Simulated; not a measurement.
**Band gap of cubic perovskite BaSnO₃: levels of theory against measurement**

Reference value: 2.95 eV (measured, temperature not stated, no zero-point or thermal correction, indirect, from the absorption edge of a single crystal; as tabulated in Kim et al. (2012), arXiv:1207.0764).

What do LDA+SOC, PBE+SOC, PBEsol+SOC, r²SCAN+SOC, HSE06+SOC give, and how far is each from the reference?


| level (code) | value (eV) | difference (eV) |
|---|---|---|
| LDA+SOC | 0.83 (indirect) | -2.12 |
| PBE+SOC | 1.01 (indirect) | -1.94 |
| PBEsol+SOC | 0.91 (indirect) | -2.04 |
| r²SCAN+SOC | 1.71 (indirect) | -1.24 |
| HSE06+SOC | 2.66 (indirect) | -0.29 |

Closest of the ranked levels: HSE06+SOC (-0.29 eV). Farthest off among them: LDA+SOC (-2.12 eV). Of the ranked levels only HSE06+SOC lands within 1 eV. All 5 levels lie below the reference.

Density-functional gaps are differences of (generalised) Kohn–Sham levels of a static lattice; semilocal ones lie below quasiparticle gaps as a rule. Measured gaps hold zero-point and thermal shifts unless a correction is named.  Values are at the measured cell. Cutoffs and k meshes differ between the levels. The program's density-functional and Hartree–Fock values are scalar-relativistic unless marked +SOC, with PAW data made under PBE.

Differences are worked out from the printed values.

The program is an electronic-structure code.
